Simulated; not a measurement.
**Property card for Au**

Au:
```
CELL_PARAMETERS angstrom
      0.00000     2.06195     2.06195
      2.06195     0.00000     2.06195
      2.06195     2.06195     0.00000
ATOMIC_POSITIONS crystal
  Au 0.00000 0.00000 0.00000
```

Space group Fm-3m (No. 225), fcc (Cu type); conventional cell a = b = c = 4.124 Å, α = β = γ = 90.00°.

Method: the unnamed program at the r²SCAN level (PAW). The cell and atoms are relaxed at this level. Other levels are named where they apply.

Cell and energy:

```
Property               Value
---------------  -----------
Volume per atom     17.53 Å³
Density          18.65 g/cm³
```

Electronic structure:

```
Quantity                                                                    Result
------------------------------------  --------------------------------------------
Electronic character                                             metallic (no gap)
Density of states at the Fermi level  0.27 states/eV per atom (mean over ±0.08 eV)
Gap with spin–orbit coupling                                       none (metallic)
```

Mechanics:

```
Quantity                                                                      Result
--------------------------------------------  --------------------------------------
Bulk modulus (Birch–Murnaghan fit)                                           153 GPa
Pressure derivative B′                                                           5.9
Elastic constants (relaxed ions, GPa)               C11 = 168, C12 = 147, C44 = 25.1
Mechanical stability                          stable (all eigenvalues of C positive)
Hill bulk and shear moduli                                          154 and 17.7 GPa
Young's modulus                                                             51.1 GPa
Poisson's ratio                                                                 0.44
Debye temperature from the elastic constants                                   127 K
```

Measured values beside these (the calculation is for a static lattice, so differences also hold thermal and zero-point effects unless the basis says static lattice):

| quantity | measured | r²SCAN | basis and source |
|---|---|---|---|
| a (Å) | 4.062 | 4.124 | static lattice; 0 K; static lattice: zero-point anharmonic expansion removed; as given in Daniel Mejia-Rodriguez, S. B. Trickey, Physical review. B. (2018), arXiv:1807.09216 |
| B₀ (GPa) | 182 | 153 | static lattice; 0 K; 0 K value with the zero-point phonon effect removed; as given in Daniel Mejia-Rodriguez, S. B. Trickey, Physical review. B. (2018), arXiv:1807.09216 |
| C11 (GPa) | 202 | 168 | 0 K or low temperature; 0 K; extrapolated to 0 K; zero-point effects included; as given in Cristiano Malica, Andrea Dal Corso, Journal of Physics Condensed Matter (2021), arXiv:2109.00459 |
| C12 (GPa) | 170 | 147 | 0 K or low temperature; 0 K; extrapolated to 0 K; zero-point effects included; as given in Cristiano Malica, Andrea Dal Corso, Journal of Physics Condensed Matter (2021), arXiv:2109.00459 |
| C44 (GPa) | 45.4 | 25.1 | 0 K or low temperature; 0 K; extrapolated to 0 K; zero-point effects included; as given in Cristiano Malica, Andrea Dal Corso, Journal of Physics Condensed Matter (2021), arXiv:2109.00459 |

The r²SCAN relaxation kept the symmetry of its start. As this level gives no gap, shear constants depend on the k-mesh and smearing (Fermi–Dirac, 0.1 eV here). Spin–orbit coupling is left out wherever it is not named.

Potentials: the earlier of the program's two PAW sets. The files were generated under PBE; for other functionals the program regenerates the frozen cores, and for LDA and PBEsol the local potential too.
